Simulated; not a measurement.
# The cluster Cd₂Te+: the relaxed shape and its frontier levels

What does the cluster Cd₂Te+ look like as a doublet, and where do its frontier electrons sit?

Method: UKS PBE0-D4/def2-TZVP; program: unnamed code, Gaussian basis.

Plan: a search for the lowest solution at PBE0-D4/def2-SVP; a single point at PBE0-D4/def2-TZVP.

2 further runs of the same task are left out: 2 set aside as unsound or not needed. Runs told in other sessions of the task aren't counted.

## (1) The structure

The geometry is that of the doublet, from an earlier relaxation (PBE-D4/def2-TZVP). At that level it is the lowest of the isomers that a small search found.

3 atoms, charge 1, spin multiplicity 2.

Atoms are counted from 1 here; the program's logs count them from 0.

Bond lengths: Cd1–Te3 2.756 Å, Cd2–Te3 2.756 Å. Angles: Cd1–Te3–Cd2 120.4°.

As a file:

```
Cd   -0.2246   -2.3741    0.4889
Cd   -0.6844    2.2822   -0.4991
Te    0.9091    0.0919    0.0102
```

Cd, Te take a core potential in the def2 sets. No spin-orbit coupling is included. The ion is computed in the gas phase, without counter-ions or solvent.

Bonds by kind at the end (by distance):

```
 bond  count  shortest (Å)  longest (Å)
Cd–Te      2         2.756        2.756
```

## (2) Searching for the lowest solution, PBE0-D4/def2-SVP

start.molden holds the orbitals of an earlier run on this state, given as this run's starting guess.

File in.yaml:

```yaml
crystal:
  periodic: [false, false, false]
  atoms:
    - {symbol: Cd, position_ang: [-0.224646, -2.374083, 0.488919]}
    - {symbol: Cd, position_ang: [-0.684445, 2.282160, -0.499139]}
    - {symbol: Te, position_ang: [0.909081, 0.091933, 0.010220]}
basis:
  gaussian: {orbitals: def2-SVP, initial_orbitals: start.molden}
total_charge: 1
magnetization: {spin_polarized: true, initial_magnetization: 1}
hamiltonian: {xc: pbe0, dispersion: d4}
output: {orbitals: {seedname: orbitals}}
```

The run is started by

```console
$ dft run in.yaml --threads 4 --pin off --events-out ev --progress --plain --max-ram 3916MiB
```

Standard output:

```text
Functional definition: PBE0
  name "PBE0"
  cite "Adamo & Barone, J. Chem. Phys. 110, 6158 (1999) doi:10.1063/1.478522"
  cite "Perdew, Burke & Ernzerhof, Phys. Rev. Lett. 77, 3865 (1996) doi:10.1103/PhysRevLett.77.3865"
  parent pbe
  parameter a = 0.25
  parameter kappa = 0.804
  parameter beta = 0.06672455060314922
  exchange = (1 - a)*pbe_x(kappa = kappa, mu = beta*pi^2/3) + a*exact_x
  correlation = pbe_c(beta = beta)
989 factors; integrals over basis functions are off by at most 5.0e-4 eV
mean field evaluation 1: about -16401.7786 eV, gradient 7.0e1 eV
mean field evaluation 2: about -16406.9301 eV, gradient 8.0e0 eV
mean field evaluation 4: about -16413.7301 eV, gradient 6.0e0 eV
mean field evaluation 8: about -16414.5876 eV, gradient 3.0e-2 eV
mean field evaluation 16: about -16415.2232 eV, gradient 6.3e-3 eV
mean field evaluation 32: about -16415.2232 eV, gradient 2.8e-3 eV
mean field -16415.22322650 eV, -603.2483269360 hartree, gradient 1.5e-5 eV, S^2 0.758858; 5 other end points of the search recorded, 0 dependent functions left out
reference -16415.22325876 eV, -603.2483281215 hartree; 32, 31 occupied and 56, 57 virtual orbitals, 989 factors
Total energy: -16415.33539531 eV, -603.2524490637 hartree
```

Wall time 6.5 s (4 threads of Arm Neoverse V2, shared host).

Report: HOMO -10.14 eV, LUMO -8.47 eV (over both spins); ⟨S²⟩ 0.759 (pure: 0.75).

## (3) Single point, PBE0-D4/def2-TZVP

in.yaml: that of step 2 with these lines changed.

```diff
@@ -7,3 +7,3 @@
 basis:
-  gaussian: {orbitals: def2-SVP, initial_orbitals: start.molden}
+  gaussian: {orbitals: def2-TZVP, initial_orbitals: start.molden}
 total_charge: 1
@@ -11,2 +11,3 @@
 hamiltonian: {xc: pbe0, dispersion: d4}
+scf: {omitted_lower_state_checks: [starts]}
 output: {orbitals: {seedname: orbitals}}
```

Launched as before.

Standard output, cut to the lines that bear on the results:

```text
Functional definition: PBE0
  name "PBE0"
  cite "Adamo & Barone, J. Chem. Phys. 110, 6158 (1999) doi:10.1063/1.478522"
  cite "Perdew, Burke & Ernzerhof, Phys. Rev. Lett. 77, 3865 (1996) doi:10.1103/PhysRevLett.77.3865"
  parent pbe
[...]
1236 factors; integrals over basis functions are off by at most 2.5e-4 eV
[...]
mean field -16417.69745837 eV, -603.3392532800 hartree, gradient 3.7e-5 eV, S^2 0.760186; 0 other end points of the search recorded, 0 dependent functions left out
reference -16417.69749067 eV, -603.3392544669 hartree; 32, 31 occupied and 98, 99 virtual orbitals, 1236 factors
Total energy: -16417.80962722 eV, -603.3433754091 hartree
Checks for a lower state left out: starts
```

It took 3.4 s on 4 threads of Arm Neoverse V2, shared host.

Report: HOMO -10.13 eV, LUMO -8.44 eV (over both spins); ⟨S²⟩ 0.760 (pure: 0.75).

Mulliken charges, from this run's orbitals:

```csv
atom,value (e)
Cd1,0.57
Cd2,0.57
Te3,-0.14
```

Mulliken spin populations:

```
atom  value (e)
 Cd1       0.28
 Cd2       0.28
 Te3       0.44
```

Largest Mayer bond orders: Cd1–Te3 0.98; Cd2–Te3 0.98; Cd1–Cd2 0.21.

## (4) What came out

| quantity | value |
| --- | --- |
| point group | C2v |
| commonest bond | Cd–Te, 2 of mean length 2.756 Å |
| HOMO, LUMO at PBE0-D4/def2-TZVP (over both spins) | -10.13, -8.44 eV |
| ⟨S²⟩ | 0.760 |

No usable vibrations, so a minimum isn't proven. Whether this spin is the lowest isn't tested here.
